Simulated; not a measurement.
Question: ZrB2 in space group P6/mmm (No. 191; Zr on 1a, B on 2d) is relaxed with r²SCAN (plane waves, PAW). What lattice parameters of the conventional cell result?

Answer: a = 3.167 Å, c = 3.552 Å.

Question: Is it a metal or does it have a gap at this level?

Answer: No gap at this level.

Measured, for comparison: a (Å) 3.170 [room temperature; as given in Yanhui Zhang, Alessandro Lunghi, Stefano Sanvito, Acta Materialia (2020), arXiv:1911.03307] against 3.167; c (Å) 3.532 [room temperature; as given in Yanhui Zhang, Alessandro Lunghi, Stefano Sanvito, Acta Materialia (2020), arXiv:1911.03307] against 3.552. The calculation is for a static lattice.

The cell was relaxed with r²SCAN under the symmetry of its start. The run is not spin-polarised. Scalar-relativistic: spin–orbit coupling is off unless named, which matters more the heavier the elements.

Potentials: the later of the program's two PAW sets.
